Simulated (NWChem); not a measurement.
# H2O2 (hydrogen peroxide) at 4 levels

Wanted: a comparison of 4 runs (HF/STO-3G, HF/3-21G, B3LYP/6-31G*) of H2O2 (hydrogen peroxide). 

Program for the calculation: NWChem 7.3.0.

2 further runs of the same task are left out: 2 set aside as unsound or not needed.

**What is known from experiment.**

Hydrogen peroxide is a twisted chain in which a single O–O bond joins two hydroxyl groups turned out of a common plane. In the gas the O–O bond is 1.4518 ± 0.0006 Å long and the O–H bond 0.962 ± 0.001 Å, with an H–O–O angle of 100.0 ± 0.1° and a dihedral angle of 113.7 ± 0.2° [2]. These are equilibrium parameters, fitted to the rotational constants of HOOH, HOOD and DOOD after coupled-cluster corrections for vibration [2]. They can be compared directly with a computed minimum, though they are not wholly independent of theory.

The measured rotational constants describe the vibrating molecule. For the ground state of HOOH, A, B and C are 301730.35, 26168.41 and 25158.11 MHz, and for DOOD 165084.51, 23328.73 and 22018.50 MHz, all quoted from earlier work [2]. Vibrational averaging places them below the constants of the static equilibrium structure, so a calculation at the minimum should give larger ones.

The two hydroxyl groups can also tunnel through the trans barrier between mirror-image forms, which splits the ground state. In HOOD, studied by submillimetre and far-infrared spectroscopy in a flowing gas of mixed isotopologues at room temperature, the splitting is 173461.54 ± 0.02 MHz [2], or roughly 6 cm⁻¹. The fit includes interaction between the two sublevels and gives each its own constants: A, B and C are 212836.71, 24848.38 and 23397.99 MHz in the lower, and 212665.34, 24812.97 and 23447.92 MHz in the upper, with fit uncertainties below 0.1 MHz [2]. A static calculation has no such splitting; it appears only when the torsional motion is solved on the potential. It also depends strongly on isotope, and in HOOH is roughly twice as large.

The infrared bands belong to H₂O₂ in ices and are doubtful as frequencies of the free molecule. After electron-irradiated water ice had been warmed to 170 K and most of the water had sublimed, the residue showed the asymmetric bend at 1389 cm⁻¹, the symmetric bend at 1454 cm⁻¹ and their combination at 2848 cm⁻¹ [3]. In the crystalline water ice at 12 K the combination band lay at 2851 ± 2 cm⁻¹ and was about 45 cm⁻¹ wide [3]. Hydrogen bonding stiffens the bends, the asymmetric one most, and so puts them well above their gas-phase positions. H₂¹⁸O₂, formed at 10 K in an ice grown from acetylene, ¹⁸O₂ and hydrogen atoms, absorbed at 832 and 1384 cm⁻¹ in reflection–absorption spectra [1]; the lower band is probably the O–O stretch.

Sources

[1] "Formation of complex molecules in translucent clouds: Acetaldehyde, vinyl alcohol, ketene, and ethanol via nonenergetic processing of C2H2 ice" (2020, arXiv:2002.06971)
[2] "Accidental Interaction in the Torsional Spectrum of Singly Deuterated Hydrogen Peroxide HOOD" (2021, arXiv:2105.09186)
[3] "Formation of Hydrogen, Oxygen, and Hydrogen Peroxide in Electron Irradiated Crystalline Water Ice" (2005, arXiv:astro-ph/0511548)

This is context; the session makes no direct comparison.

## 1. The system as given

H2O2 has 4 atoms, charge 0, and is taken as a singlet. As SMILES, `OO`. The coordinates come from a PBE0-D4/def2-TZVP relaxation.

Bond lengths: O1–O2 1.426 Å, O1–H3 0.965 Å, O2–H4 0.965 Å. Angles: O1–O2–H4 101.1°, O2–O1–H3 101.1°.

## 2. Energy and forces at HF/STO-3G (run 1)

test.xyz reads:

```xyz
4
H2O2
O     -0.486800    -0.581100     0.030600
O      0.048300     0.728400     0.206900
H      0.186400    -1.117000     0.467400
H      0.252100     0.969800    -0.704900
```

run.py reads:

```python
from ase.io import read
from ase.calculators.nwchem import NWChem

mol = read('test.xyz')

calc = NWChem(
    label='test',
    theory='scf',
    memory='2200 mb',
    basis='STO-3G',
    basispar='spherical bse',
    scf={'nopen': '0', 'rhf': None, 'thresh': '1e-08', 'maxiter': '80'},
)
mol.calc = calc

forces = mol.get_forces()
print(f"energy = {mol.get_potential_energy():.6f} eV")
print("forces (eV/A):")
for s, f in zip(mol.symbols, forces):
    print(f"{s:2s} {f[0]:10.5f} {f[1]:10.5f} {f[2]:10.5f}")
print("dipole (e A):", mol.get_dipole_moment().round(4))
```

On the command line:

```console
$ export ASE_NWCHEM_COMMAND="nwchem PREFIX.nwi > PREFIX.nwo"
$ python run.py
```

Log:

```text
energy = -4047.980497 eV
forces (eV/A):
O    -0.99003    3.18405   -0.97476
O    -1.18754   -2.45340    2.15366
H     1.71904   -1.33157    1.17309
H     0.45853    0.60097   -2.35199
dipole (e A): [ 0.2749 -0.0923 -0.1489]
```

The calculator wrote test.nwi:

```
title "test"

permanent_dir test

scratch_dir test

start test

geometry units angstrom nocenter noautosym noautoz
  O  -4.8680000000000001e-01 -5.8109999999999995e-01 3.0599999999999999e-02
  O  4.8300000000000003e-02 7.2840000000000005e-01 2.0690000000000000e-01
  H  1.8640000000000001e-01 -1.1170000000000000e+00 4.6739999999999998e-01
  H  2.5209999999999999e-01 9.6980000000000000e-01 -7.0489999999999997e-01
end

memory 2200 mb

basis spherical bse noprint
   * library STO-3G
end

scf
  nopen 0
  rhf
  thresh 1e-08
  maxiter 80
end

task scf gradient
```

test.nwo:

```text
Northwest Computational Chemistry Package (NWChem) 7.3.0
             --------------------------------------------------------

           Job information
           ---------------

    nwchem branch   = 7.3.0
    use scalapack   = T
    input           = test.nwi
    prefix          = test.
    data base       = test/test.db
    status          = startup
    nproc           =        1

           Memory information
           ------------------

    heap     =     72089594 doubles =      550.0 Mbytes
    stack    =     72089599 doubles =      550.0 Mbytes
    global   =    144179200 doubles =     1100.0 Mbytes (distinct from heap & stack)
    total    =    288358393 doubles =     2200.0 Mbytes
    verify   = yes
    hardfail = no

           Directory information
           ---------------------

  0 permanent = test
  0 scratch   = test

                                NWChem Input Module
                                -------------------

                                       test
                                       ----

[... 106 lines left out ...]
 Convergence threshold     :          1.000E-08
[... 12 lines left out ...]
       Final RHF  results
[... 3 lines left out ...]
      One-electron energy =   -280.877846072399
[... 1 line left out ...]
 Nuclear repulsion energy =     37.283121474229
[... 20 lines left out ...]
                       ROHF Final Molecular Orbital Analysis
[... 123 lines left out ...]
     1   1 0 0      0.519405      0.000000     -5.800514
[... 8 lines of this table left out ...]
     2   0 0 2     -7.129880      0.000000      3.804250

                              NWChem Gradients Module
                              -----------------------

                                       test

  wavefunction    =   RHF

                         RHF ENERGY GRADIENTS

    atom               coordinates                        gradient
                 x          y          z           x          y          z
   1 O      -0.919919  -1.098120   0.057826    0.019253  -0.061920   0.018956
   2 O       0.091274   1.376476   0.390984    0.023094   0.047711  -0.041882
   3 H       0.352245  -2.110824   0.883258   -0.033430   0.025895  -0.022813
   4 H       0.476400   1.832656  -1.332068   -0.008917  -0.011687   0.045739

                 ----------------------------------------
                 |  Time  |  1-e(secs)   |  2-e(secs)   |
                 ----------------------------------------
                 |  CPU   |       0.00   |       0.01   |
                 ----------------------------------------
                 |  WALL  |       0.00   |       0.01   |
                 ----------------------------------------

 Task  times  cpu:        0.1s     wall:        0.1s
 Total times  cpu:        0.1s     wall:        0.1s
```

It took 0.86 s on 1 thread of AMD EPYC 9R45 (Zen 5), shared host; peak memory 0.099 GiB.

## 3. Energy and forces at HF/3-21G (run 2)

a.xyz reads:

```xyz
4
H2O2
O     -0.486800    -0.581100     0.030600
O      0.048300     0.728400     0.206900
H      0.186400    -1.117000     0.467400
H      0.252100     0.969800    -0.704900
```

a.nw reads:

```
start a
title "H2O2"
memory total 2200 mb

geometry units angstroms noautosym nocenter noautoz
  load a.xyz
end

basis spherical bse
  * library 3-21G
end

scf
  thresh 1e-08
  maxiter 80
  print low
end

task scf gradient
```

On the command line:

```console
$ nwchem a.nw > a.out
```

Log:

```text
[...]
  functions       =    22
[...]
  wavefunction    = RHF
[...]
         Total SCF energy =   -149.942995354025
      One-electron energy =   -281.230846828603
      Two-electron energy =     94.004730000349
 Nuclear repulsion energy =     37.283121474229
        Time for solution =      0.1s
[...]
                         RHF ENERGY GRADIENTS
    atom               coordinates                        gradient
                 x          y          z           x          y          z
   1 O      -0.919919  -1.098120   0.057826    0.014319   0.029532   0.005821
   2 O       0.091274   1.376476   0.390984   -0.012541  -0.030120  -0.006776
   3 H       0.352245  -2.110824   0.883258   -0.001496   0.005699  -0.003992
   4 H       0.476400   1.832656  -1.332068   -0.000281  -0.005112   0.004947
 Task  times  cpu:        0.1s     wall:        0.1s
 Total times  cpu:        0.1s     wall:        0.1s
```

It took 0.58 s on 1 thread of AMD EPYC 9R45 (Zen 5), shared host; peak memory 0.099 GiB.

## 4. Energy and forces at B3LYP/6-31G(d) (spherical functions) (run 3)

run.py reads:

```python
from ase import Atoms
from ase.calculators.nwchem import NWChem

molecule = Atoms(['O', 'O', 'H', 'H'], positions=[
    [-0.486800, -0.581100, 0.030600],
    [0.048300, 0.728400, 0.206900],
    [0.186400, -1.117000, 0.467400],
    [0.252100, 0.969800, -0.704900],
])

calc = NWChem(
    label='h2o2',
    theory='dft',
    memory='2200 mb',
    basis='6-31G*',
    basispar='spherical bse',
    dft={'xc': 'b3lyp', 'mult': '1', 'grid': 'xfine', 'convergence': 'energy 1e-08', 'iterations': '100', 'mulliken': None},
)
molecule.calc = calc

forces = molecule.get_forces()
print(f"energy = {molecule.get_potential_energy():.6f} eV")
print("forces (eV/A):")
for s, f in zip(molecule.symbols, forces):
    print(f"{s:2s} {f[0]:10.5f} {f[1]:10.5f} {f[2]:10.5f}")
print("dipole (e A):", molecule.get_dipole_moment().round(4))
```

On the command line:

```console
$ export ASE_NWCHEM_COMMAND="nwchem PREFIX.nwi > PREFIX.nwo"
$ python run.py
```

Log:

```text
energy = -4123.318467 eV
forces (eV/A):
O    -0.64144   -0.50990   -0.34725
O     0.24024    0.64416    0.56415
H     0.32463   -0.21021    0.20918
H     0.07652    0.07590   -0.42603
dipole (e A): [ 0.3339 -0.1121 -0.1809]
```

The calculator wrote h2o2.nwi:

```
title "h2o2"

permanent_dir h2o2

scratch_dir h2o2

start h2o2

geometry units angstrom nocenter noautosym noautoz
  O  -4.8680000000000001e-01 -5.8109999999999995e-01 3.0599999999999999e-02
  O  4.8300000000000003e-02 7.2840000000000005e-01 2.0690000000000000e-01
  H  1.8640000000000001e-01 -1.1170000000000000e+00 4.6739999999999998e-01
  H  2.5209999999999999e-01 9.6980000000000000e-01 -7.0489999999999997e-01
end

memory 2200 mb

basis spherical bse noprint
   * library 6-31G*
end

dft
  xc b3lyp
  mult 1
  grid xfine
  convergence energy 1e-08
  iterations 100
  mulliken
end

task dft gradient
```

h2o2.nwo:

```text
Northwest Computational Chemistry Package (NWChem) 7.3.0
             --------------------------------------------------------

           Job information
           ---------------

    nwchem branch   = 7.3.0
    use scalapack   = T
    input           = h2o2.nwi
    prefix          = h2o2.
    data base       = h2o2/h2o2.db
    status          = startup
    nproc           =        1

           Memory information
           ------------------

    heap     =     72089594 doubles =      550.0 Mbytes
    stack    =     72089599 doubles =      550.0 Mbytes
    global   =    144179200 doubles =     1100.0 Mbytes (distinct from heap & stack)
    total    =    288358393 doubles =     2200.0 Mbytes
    verify   = yes
    hardfail = no

           Directory information
           ---------------------

  0 permanent = h2o2
  0 scratch   = h2o2

                                NWChem Input Module
                                -------------------

                                       h2o2
                                       ----

[... 77 lines left out ...]
  convergence criterion.
[... 17 lines left out ...]
          Convergence on gradient requested:  5.00D-04
[... 25 lines left out ...]
          Convergence aids based upon iterative change in
[... 28 lines left out ...]
 1-e energy   =    -281.012164
[... 36 lines left out ...]
         Total DFT energy =     -151.529159999026
[... 2 lines left out ...]
    Exchange-Corr. energy =      -17.886737983786
[... 291 lines left out ...]
          Convergence on energy requested:  1.00D-08
[... 23 lines left out ...]
          Spatial weights used:  Erf1
[... 4 lines left out ...]
          total energy or number of iterations.
[... 18 lines left out ...]
                            NWChem DFT Gradient Module
                            --------------------------

                                       h2o2

  charge          =   0.00
  wavefunction    = closed shell

                         DFT ENERGY GRADIENTS

    atom               coordinates                        gradient
                 x          y          z           x          y          z
   1 O      -0.919919  -1.098120   0.057826    0.012474   0.009916   0.006753
   2 O       0.091274   1.376476   0.390984   -0.004672  -0.012527  -0.010971
   3 H       0.352245  -2.110824   0.883258   -0.006313   0.004088  -0.004068
   4 H       0.476400   1.832656  -1.332068   -0.001488  -0.001476   0.008285

                 ----------------------------------------
                 |  Time  |  1-e(secs)   |  2-e(secs)   |
                 ----------------------------------------
                 |  CPU   |       0.00   |       0.05   |
                 ----------------------------------------
                 |  WALL  |       0.00   |       0.05   |
                 ----------------------------------------

 Task  times  cpu:        1.9s     wall:        1.9s
 Total times  cpu:        1.9s     wall:        1.9s
```

Run time: 2.7 s. Hardware: 1 thread of AMD EPYC 9R45 (Zen 5), shared host; peak memory 0.12 GiB.

## 5. Energy and forces at B3LYP/6-31G(d) (Cartesian functions) (run 4)

mol.nw reads:

```
start mol
title "H2O2"
memory total 2200 mb

geometry noautosym nocenter noautoz
  O       -0.486800      -0.581100       0.030600
  O        0.048300       0.728400       0.206900
  H        0.186400      -1.117000       0.467400
  H        0.252100       0.969800      -0.704900
end

basis "ao basis" cartesian
  * library 6-31G*
end

dft
  xc b3lyp
  grid xfine
  convergence energy 1e-08
  maxiter 100
  mulliken
  noprint "final vectors analysis"
end

task dft gradient
```

On the command line:

```console
$ nwchem mol.nw > mol.out
```

Log:

```text
[...]
          Wavefunction type:  closed shell.
          No. of atoms     :     4
          No. of electrons :    18
[...]
          Charge           :     0
          Spin multiplicity:     1
[...]
          AO basis - number of functions:    34
[...]
              XC Information
              --------------
                         B3LYP Method XC Potential
                     Hartree-Fock (Exact) Exchange  0.200
                        Slater Exchange Functional  0.800 local
                    Becke 1988 Exchange Functional  0.720 non-local
              Lee-Yang-Parr Correlation Functional  0.810
                  VWN I RPA Correlation Functional  0.190 local
[...]
 d= 0,ls=0.0,diis     1   -151.5033765285 -1.89D+02  1.60D-02  3.26D-01     0.3
[...]
 d= 0,ls=0.0,diis     7   -151.5326001736 -2.10D-09  7.71D-07  5.20D-10     1.7
         Total DFT energy =     -151.532600173638
      One electron energy =     -282.379953785858
           Coulomb energy =      111.434040730376
    Exchange-Corr. energy =      -17.869808592385
 Nuclear repulsion energy =       37.283121474229
[...]
      Total Density - Mulliken Population Analysis
     ---------------------------------------------
    Atom       Charge   Shell Charges
 -----------   ------   -------------------------------------------------------
    1 O    8     8.42   1.99  0.94  2.83  0.95  1.65  0.05
    2 O    8     8.42   1.99  0.94  2.83  0.95  1.65  0.05
    3 H    1     0.58   0.48  0.10
    4 H    1     0.58   0.48  0.10
[...]
  wavefunction    = closed shell
                         DFT ENERGY GRADIENTS
    atom               coordinates                        gradient
                 x          y          z           x          y          z
   1 O      -0.919919  -1.098120   0.057826    0.012399   0.009957   0.006782
   2 O       0.091274   1.376476   0.390984   -0.004746  -0.012519  -0.010919
   3 H       0.352245  -2.110824   0.883258   -0.006232   0.004146  -0.004146
   4 H       0.476400   1.832656  -1.332068   -0.001421  -0.001584   0.008283
[...]
```

Wall time 2.5 s (1 thread of AMD EPYC 9R45 (Zen 5), shared host); peak memory 0.12 GiB.

## 6. The series

| run | level | iteration cap | module | energy (Eh) | dipole moment (D) | largest force (eV/Å) | wall time |
| --- | --- | --- | --- | --- | --- | --- | --- |
| 1 | HF/STO-3G | 80 | scf | -148.760541 | 1.57 | 3.474 | 0.86 s |
| 2 | HF/3-21G | 80 | scf | -149.942995 | – | 1.714 | 0.58 s |
| 3 | B3LYP/6-31G* (spherical functions) | 100 | dft | -151.529160 | 1.90 | 0.890 | 2.7 s |
| 4 | B3LYP/6-31G* (Cartesian functions) | 100 | dft | -151.532600 | 1.90 | 0.889 | 2.5 s |

## 7. Summary of results

```
                       quantity          value
            run 4: total energy  -151.53260 Eh
           run 4: dipole moment         1.90 D
run 4: largest force on an atom     0.889 eV/Å
```

Over runs 1, 3, 4 the dipole moment (its size) runs from 1.57 D (HF/STO-3G) to 1.90 D (B3LYP/6-31G*). The two ends differ in method and basis. In run 1 the basis is minimal, so the values are rough. All runs together took 6.6 s, the longest 2.7 s.
